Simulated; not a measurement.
**Band gap of ZnGa2Te4 (I-4, No. 82; structure not from a measured cell) at several levels of theory**

The reference, 1.35 eV (measured, temperature not stated, the source names no phase, no zero-point or thermal correction; as tabulated in Kim et al. (2020), doi:10.1038/s41597-020-00723-8), is not set against levels without spin–orbit coupling, which matters for this solid.

```tsv
level (code)	value (eV)
LDA	0.91
PBEsol+SOC	[?]
r²SCAN+SOC	1.00 (indirect)
HSE06	1.65
PBE0	2.28
```

**Question.** Fill in the missing entries.

**Answer.** 
- PBEsol+SOC, value (eV): 0.67 (indirect)

Computed values are for a static lattice. Spin–orbit coupling is included only where a level's name says +SOC; with heavier elements it mostly lowers gaps and can invert bands.  Values are at the PBEsol cell. Cutoffs and k meshes differ between the levels. The program's density-functional and Hartree–Fock values are scalar-relativistic unless marked +SOC, with PAW data made under PBE.
